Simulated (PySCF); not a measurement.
# N2O (SMILES N#[N+][O-]) at M06-L/cc-pVTZ

What is the vertical ionisation energy of N2O at M06-L/cc-pVTZ? Input form: a Python script.

The results are computed with PySCF 2.14.0.

1 further run of the same task is left out (set aside as unsound or not needed).

**Measured values to compare with.**

From NIST CCCBDB, for the gas: dipole moment 0.17 D.

The runs below are set against these values where they give the same quantity.

## (1) The system as given

N2O has 3 atoms, charge 0, and is taken as a singlet. SMILES: `N#[N+][O-]`. The coordinates come from a PBE0-D4/def2-TZVP relaxation.

Bond lengths: N1–N2 1.118 Å, N2–O3 1.174 Å. Angles: N1–N2–O3 180.0°.

## (2) A single-point energy at M06-L/cc-pVTZ

mol.xyz

```xyz
3
N2O
N     -0.511700     1.001300    -0.167900
N     -0.008400     0.016500    -0.002800
O      0.520100    -1.017800     0.170700
```

calc.py

```python
from pyscf import gto, dft

molecule = gto.M(
    atom='mol.xyz',
    max_memory=1860,
    basis='cc-pvtz',
    verbose=3,
    spin=0,
)

mf = dft.RKS(molecule, xc='m06-l')
mf.grids.level = 5
mf.conv_tol = 1e-10
mf.kernel()
if not mf.converged:
    mf = mf.newton().run(mf.mo_coeff, mf.mo_occ)

etot = mf.e_tot
print('E = %.10f Eh' % etot)
```

Launch:

```bash
$ OMP_NUM_THREADS=1 python calc.py
```

Standard output:

```text
converged SCF energy = -184.719783315199
E = -184.7197833152 Eh
```

Run time: 6.6 s. Hardware: 1 thread of AMD EPYC 9B45 (Zen 5), shared host; peak memory 0.47 GiB.

## (3) The doublet cation at the same level

job.py

```python
from pyscf import gto, dft

mol = gto.M(
    atom=[
    ('N', (-0.511700, 1.001300, -0.167900)),
    ('N', (-0.008400, 0.016500, -0.002800)),
    ('O', (0.520100, -1.017800, 0.170700)),
],
    basis='cc-pvtz',
    verbose=4,
    max_memory=1860,
    spin=1,
    charge=1,
)

myscf = dft.UKS(mol, xc='m06-l')
myscf.conv_tol = 1e-10
myscf.grids.level = 5
myscf.kernel()
if not myscf.converged:
    myscf = myscf.newton().run(myscf.mo_coeff, myscf.mo_occ)

energy = myscf.e_tot
print('E = %.10f Eh' % energy)
```

Launch:

```bash
$ OMP_NUM_THREADS=1 python job.py
```

Standard output:

```text
PySCF version 2.14.0

[INPUT] num. atoms = 3
[INPUT] num. electrons = 21
[INPUT] charge = 1
[INPUT] spin (= nelec alpha-beta = 2S) = 1
[INPUT] symmetry False subgroup None
[INPUT] Mole.unit = angstrom
[INPUT] Symbol           X                Y                Z      unit          X                Y                Z       unit  Magmom
[INPUT]  1 N     -0.511700000000   1.001300000000  -0.167900000000 AA   -0.966972857940   1.892182768527  -0.317285016314 Bohr   0.0
[INPUT]  2 N     -0.008400000000   0.016500000000  -0.002800000000 AA   -0.015873699446   0.031180481055  -0.005291233149 Bohr   0.0
[INPUT]  3 O      0.520100000000  -1.017800000000   0.170700000000 AA    0.982846557386  -1.923363249582   0.322576249463 Bohr   0.0

nuclear repulsion = 61.3478617589491
number of shells = 27
number of NR pGTOs = 126
number of NR cGTOs = 90
basis = cc-pvtz
ecp = {}

******** <class 'pyscf.dft.uks.UKS'> ********
method = UKS
initial guess = minao
damping factor = 0
level_shift factor = 0
DIIS = <class 'pyscf.scf.diis.CDIIS'>
diis_start_cycle = 1
diis_space = 8
diis_damp = 0
SCF conv_tol = 1e-10
SCF conv_tol_grad = None
SCF max_cycles = 50
direct_scf = True
direct_scf_tol = 1e-13
number electrons alpha = 11  beta = 10
XC library pyscf.dft.libxc version 7.0.0
    S. Lehtola, C. Steigemann, M. J.T. Oliveira, and M. A.L. Marques.,  SoftwareX 7, 1–5 (2018)
XC functionals = m06-l
    Y. Zhao and D. G. Truhlar.,  Theor. Chem. Acc. 120, 215 (2008)
radial grids:
    Treutler-Ahlrichs [JCP 102, 346 (1995); DOI:10.1063/1.469408] (M4) radial grids

becke partition: Becke, JCP 88, 2547 (1988); DOI:10.1063/1.454033
pruning grids: <function nwchem_prune>
grids dens level: 5
symmetrized grids: False
atomic radii adjust function: <function treutler_atomic_radii_adjust>
small_rho_cutoff = 0
Set gradient conv threshold to 1e-05
tot grids = 127208
init E= -185.338721676256
[... the frontier-level lines of each cycle are left out ...]


cycle= 1 E= -184.142833742633  delta_E=  1.2  |g|= 0.489  |ddm|= 1.28
cycle= 2 E= -183.774693401746  delta_E= 0.368  |g|= 1.16  |ddm|= 0.689
cycle= 3 E= -184.20641002658  delta_E= -0.432  |g|= 0.329  |ddm|= 0.514
cycle= 4 E= -184.234235683724  delta_E= -0.0278  |g|= 0.202  |ddm|= 0.226
cycle= 5 E= -184.251009756719  delta_E= -0.0168  |g|= 0.0361  |ddm|= 0.115
cycle= 6 E= -184.25151764632  delta_E= -0.000508  |g|= 0.00914  |ddm|= 0.0216
cycle= 7 E= -184.251570940444  delta_E= -5.33e-05  |g|= 0.00187  |ddm|= 0.00893
cycle= 8 E= -184.251573456175  delta_E= -2.52e-06  |g|= 0.000458  |ddm|= 0.00198
cycle= 9 E= -184.251573589484  delta_E= -1.33e-07  |g|= 6.35e-05  |ddm|= 0.000462
cycle= 10 E= -184.251573594986  delta_E= -5.5e-09  |g|= 3.37e-05  |ddm|= 0.00011
cycle= 11 E= -184.251573596141  delta_E= -1.15e-09  |g|= 1.38e-05  |ddm|= 5.85e-05
cycle= 12 E= -184.251573596431  delta_E= -2.9e-10  |g|= 6.95e-06  |ddm|= 3.7e-05
cycle= 13 E= -184.251573596551  delta_E= -1.2e-10  |g|= 6.3e-06  |ddm|= 2.13e-05
cycle= 14 E= -184.25157359673  delta_E= -1.79e-10  |g|= 6.26e-06  |ddm|= 3.3e-05
cycle= 15 E= -184.251573596953  delta_E= -2.23e-10  |g|= 6.25e-06  |ddm|= 4.09e-05
cycle= 16 E= -184.251573597444  delta_E= -4.91e-10  |g|= 6.24e-06  |ddm|= 8.99e-05
cycle= 17 E= -184.251573598058  delta_E= -6.15e-10  |g|= 6.23e-06  |ddm|= 0.000113
cycle= 18 E= -184.251573597924  delta_E= 1.34e-10  |g|= 6.23e-06  |ddm|= 2.47e-05
cycle= 19 E= -184.251573614143  delta_E= -1.62e-08  |g|= 6.92e-06  |ddm|= 0.00313
cycle= 20 E= -184.251573615967  delta_E= -1.82e-09  |g|= 6.82e-06  |ddm|= 0.000371
cycle= 21 E= -184.251573623821  delta_E= -7.85e-09  |g|= 7.81e-06  |ddm|= 0.00165
cycle= 22 E= -184.251573634856  delta_E= -1.1e-08  |g|= 1.01e-05  |ddm|= 0.0025
cycle= 23 E= -184.251573643994  delta_E= -9.14e-09  |g|= 2.86e-05  |ddm|= 0.00235
cycle= 24 E= -184.251573667004  delta_E= -2.3e-08  |g|= 7.75e-05  |ddm|= 0.00799
cycle= 25 E= -184.251573641851  delta_E= 2.52e-08  |g|= 2.63e-05  |ddm|= 0.00855
cycle= 26 E= -184.251573677932  delta_E= -3.61e-08  |g|= 0.00011  |ddm|= 0.0159
cycle= 27 E= -184.251573659681  delta_E= 1.83e-08  |g|= 5.46e-05  |ddm|= 0.0105
cycle= 28 E= -184.251573676356  delta_E= -1.67e-08  |g|= 1.19e-05  |ddm|= 0.00635
cycle= 29 E= -184.251573683899  delta_E= -7.54e-09  |g|= 2.15e-05  |ddm|= 0.00537
cycle= 30 E= -184.251573685275  delta_E= -1.38e-09  |g|= 1.64e-05  |ddm|= 0.00157
cycle= 31 E= -184.251573685768  delta_E= -4.94e-10  |g|= 5.73e-06  |ddm|= 0.000628
cycle= 32 E= -184.251573686736  delta_E= -9.68e-10  |g|= 2.56e-06  |ddm|= 0.00286
cycle= 33 E= -184.251573686717  delta_E= 1.98e-11  |g|= 2.78e-06  |ddm|= 0.000191
Extra cycle  E= -184.251573686719  delta_E= -2.16e-12  |g|= 1.53e-06  |ddm|= 1.73e-06
converged SCF energy = -184.251573686719  <S^2> = 0.76596273  2S+1 = 2.0158995
E = -184.2515736867 Eh
```

Run time: 30 s. Hardware: 1 thread of AMD EPYC 9B45 (Zen 5), shared host; peak memory 0.48 GiB.

## (4) Outcome

At M06-L/cc-pVTZ:

| quantity | value |
| --- | --- |
| singlet N2O: total energy | -184.71978 Eh |
| singlet N2O: dipole moment | 0.12 D |
| singlet N2O: HOMO energy | -8.48 eV |
| singlet N2O: LUMO energy | -0.84 eV |
| singlet N2O: HOMO–LUMO gap | 7.64 eV |
| doublet cation: total energy | -184.25157 Eh |
| doublet cation: HOMO energy (highest over α and β) | -18.04 eV |
| doublet cation: LUMO energy (lowest over α and β) | -16.96 eV |
| doublet cation: ⟨S²⟩ | 0.766 |
| vertical ionisation energy (to the doublet cation) | 12.741 eV |

What this shows: Removing an electron at fixed nuclei costs 12.74 eV (1229 kJ/mol). The negative HOMO energy of the first species, 8.48 eV, lies 4.26 eV below that difference. At M06-L/cc-pVTZ: Experiment gives 0.17 D for the dipole moment (NIST CCCBDB), so the computed value is 0.05 D (27 %) too low.
